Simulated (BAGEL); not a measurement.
# HF/cc-pVTZ (density fitting with qzvpp-jkfit) run of HF (SMILES F)

What is the energy change on altering one bond length of HF at HF/cc-pVTZ (density fitting with qzvpp-jkfit)? 

Program for the calculation: BAGEL 1.2.2.

1 further run of the same task is left out (set aside as unsound or not needed). Runs told in other sessions of the task aren't counted.

**Experimental background.**

NIST CCCBDB quotes, for the gas: dipole moment 1.82 D.

The runs below are set against these values where they give the same quantity.

### 1 Starting point

HF has 2 atoms, charge 0, and is taken as a singlet. As SMILES, `F`. The shape is that of a PBE0-D4/def2-TZVP optimisation.

Bond lengths: F1–H2 0.920 Å.

### 2 The energy at HF/cc-pVTZ (density fitting with qzvpp-jkfit)

Input file input.json:

```json
{ "bagel" : [

{
  "title" : "molecule",
  "basis" : "cc-pvtz.json",
  "df_basis" : "qzvpp-jkfit",
  "angstrom" : true,
  "geometry" : [
    { "atom" : "F", "xyz" : [      -0.390000,       0.144600,      -0.196400 ] },
    { "atom" : "H", "xyz" : [       0.390000,      -0.144600,       0.196400 ] }
  ]
},

{ "title" : "hf" },

{ "title" : "print", "file" : "orbitals.molden", "orbitals" : true }

]}
```

The basis set cc-pVTZ is read from a file made from the Basis Set Exchange's data (not shown).

Launch:

```console
$ BAGEL_NUM_THREADS=1 BAGEL input.json > input.out
```

The log of the run:

```text
* using 1 threads per process

  ===============================================================
  ===============================================================

  *** Geometry ***

  { "atom" : "F", "xyz" : [     -0.736993,      0.273254,     -0.371142 ] },
  { "atom" : "H", "xyz" : [      0.736993,     -0.273254,      0.371142 ] },

  Number of auxiliary basis functions:       95

  Since a DF basis is specified, we compute 2- and 3-index integrals:
    o Being stored without compression. Storage requirement is 0.001 GB

  Number of basis functions:       44
  Number of electrons      :       10

    * METHOD: MOLECULE                             0.02

  *** RHF ***

  === Nuclear Repulsion ===
     5.1769523111

      * DIIS with orbital gradients will be used.

  === RHF iteration (cc-pvtz.json) ===
      0        -99.90847463          0.04173145           0.00
      1       -100.00180606          0.02530398           0.00
      2       -100.05752552          0.00182174           0.00
      3       -100.05785515          0.00029793           0.00
      4       -100.05786644          0.00005449           0.00
      5       -100.05786691          0.00001081           0.00
      6       -100.05786693          0.00000090           0.00
      7       -100.05786693          0.00000018           0.00
      8       -100.05786693          0.00000006           0.00
      9       -100.05786693          0.00000001           0.00
     10       -100.05786693          0.00000000           0.00
    * SCF iteration converged.

    * Permanent dipole moment:
           (   -0.649507,     0.240817,    -0.327085) a.u.

    * METHOD: HF                                   0.04

    * METHOD: PRINT                                0.01

  ===============================================================
```

It took 0.2 s on 1 thread of Arm Neoverse V1, shared host.

### 3 The distorted shape, same level

Input file input.json:

```json
{ "bagel": [

{
  "title": "molecule",
  "basis": "cc-pvtz.json",
  "df_basis": "qzvpp-jkfit",
  "angstrom": true,
  "geometry": [
    { "atom": "F", "xyz": [   -0.507038,    0.187994,   -0.255339 ] },
    { "atom": "H", "xyz": [    0.390000,   -0.144600,    0.196400 ] }
  ]
},
{
  "title": "hf"
},
{
  "title": "print",
  "file": "orbitals.molden",
  "orbitals": true
}

]}
```

The basis set cc-pVTZ is read from a file made from the Basis Set Exchange's data (not shown).

Launch:

```console
$ BAGEL_NUM_THREADS=1 BAGEL input.json > input.out
```

The log of the run:

```text
* using 1 threads per process

  ===============================================================
  ===============================================================

  *** Geometry ***

  { "atom" : "F", "xyz" : [     -0.958163,      0.355257,     -0.482521 ] },
  { "atom" : "H", "xyz" : [      0.736993,     -0.273254,      0.371142 ] },

  Number of auxiliary basis functions:       95

  Since a DF basis is specified, we compute 2- and 3-index integrals:
    o Being stored without compression. Storage requirement is 0.001 GB

  Number of basis functions:       44
  Number of electrons      :       10

    * METHOD: MOLECULE                             0.02

  *** RHF ***

  === Nuclear Repulsion ===
     4.5015073297

      * DIIS with orbital gradients will be used.

  === RHF iteration (cc-pvtz.json) ===
      0        -99.87032427          0.04151262           0.00
      1        -99.96234293          0.02771305           0.00
      2       -100.03451922          0.00223997           0.00
      3       -100.03516927          0.00047672           0.00
      4       -100.03520255          0.00008915           0.00
      5       -100.03520385          0.00001653           0.00
      6       -100.03520389          0.00000111           0.00
      7       -100.03520389          0.00000025           0.00
      8       -100.03520389          0.00000006           0.00
      9       -100.03520389          0.00000001           0.00
     10       -100.03520389          0.00000000           0.00
    * SCF iteration converged.

    * Permanent dipole moment:
           (   -0.739685,     0.274252,    -0.372498) a.u.

    * METHOD: HF                                   0.04

    * METHOD: PRINT                                0.01

  ===============================================================
```

Wall time 0.2 s (1 thread of Arm Neoverse V1, shared host).

### 4 Results

At HF/cc-pVTZ (density fitting with qzvpp-jkfit):

| quantity | value |
| --- | --- |
| first shape: total energy | -100.05787 Eh |
| first shape: dipole moment | 1.95 D |
| first shape: HOMO energy | -17.49 eV |
| first shape: LUMO energy | 3.88 eV |
| first shape: HOMO–LUMO gap | 21.37 eV |
| distorted shape: total energy | -100.03520 Eh |
| distorted shape: dipole moment | 2.22 D |
| distorted shape: HOMO energy | -17.14 eV |
| distorted shape: LUMO energy | 3.16 eV |
| distorted shape: HOMO–LUMO gap | 20.30 eV |
| energy change with the F1–H2 bond stretched from 0.920 to 1.058 Å | 0.617 eV |

What this shows: With the F1–H2 bond stretched from 0.920 to 1.058 Å the energy rises by 0.62 eV (59.5 kJ/mol). The first shape isn't relaxed at this level, so the change isn't measured from a minimum. The measured dipole moment is 1.82 D (NIST CCCBDB); the computed value is 0.13 D (7 %) too high.
